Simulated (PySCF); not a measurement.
**Computed and published core binding energies of `CCC(O)CC`**

The experiment to reproduce (core binding energies): C 1s of C3 291.85 eV [1]; O 1s of O4 538.32 eV [1]. Sources and the comparison follow the method.

Compound: C5H12O.
Atom-mapped SMILES: `[CH3:1][CH2:2][CH:3]([OH:4])[CH2:5][CH3:6]`

Method: PySCF, delta-SCF UKS SCAN, pcX-3 on the ionised atom, pcseg-2 elsewhere, spin-free X2C. Binding energies are ΔSCF values: E(core-ionised, relaxed orbitals) − E(ground state) at a fixed geometry, referred to the vacuum level.

```
atom             environment  level  this calculation (eV)  reference (eV)  difference (eV)  source
  C3  carbinol carbon (C–OH)   C 1s                 291.73          291.85            -0.12     [1]
  O4          alcohol oxygen   O 1s                 538.30          538.32            -0.02     [1]
```

[1] measured, gas; Abu-samha, Wang, Carroll, Saethre, Boerve, Phys. Chem. Chem. Phys. 2026 (oxygen 1s photoelectron spectroscopy of gaseous alcohols) Note: vertical.

Problem. How well does this level of theory reproduce the measurements here?

Solution. Over the 2 different measured values (2 distinct lines) the mean signed difference is -0.07 eV, the mean unsigned one 0.07 eV and the largest 0.12 eV. The calculation is vertical and has no vibrational structure, and measured positions depend on the energy calibration.

Problem. What does the calculation give for the levels without a reference value here?

Solution. C1/C6 C 1s 290.34 eV; C2/C5 C 1s 290.42 eV.

Lowest listed C 1s: C1/C6, bonded to C and 3 H. Highest, 1.39 eV above it: C3, bonded to O, 2 C and H. The widest gap between neighbouring values is 1.31 eV, between 290.42 and 291.73 eV. Summing the Pauling electronegativity differences to the bonded atoms, each weighted by its formal bond order, gives -1.05 for the lowest site and +0.54 for the highest; no listed site has a larger sum than the highest.

The first atom of each set that the bonding makes equivalent was ionised and stands for the set. Isolated species at its PBE0-D3(BJ)/def2-TZVP geometry (one conformer only).

On Intel Xeon at 2.50 GHz, 2 threads, shared host with 64 logical CPUs at a one-minute load of 58, this took 4.5 min wall, 8.9 min CPU and 2.3 GiB of memory at its peak.

Shape of the structure used: `[CH3:1][CH2:2][CH:3]([OH:4])[CH2:5][CH3:6]`: C1–C2–C3–O4 -59°, C2–C3–C5–C6 -176°, H–O4–C3–C2 -63°.
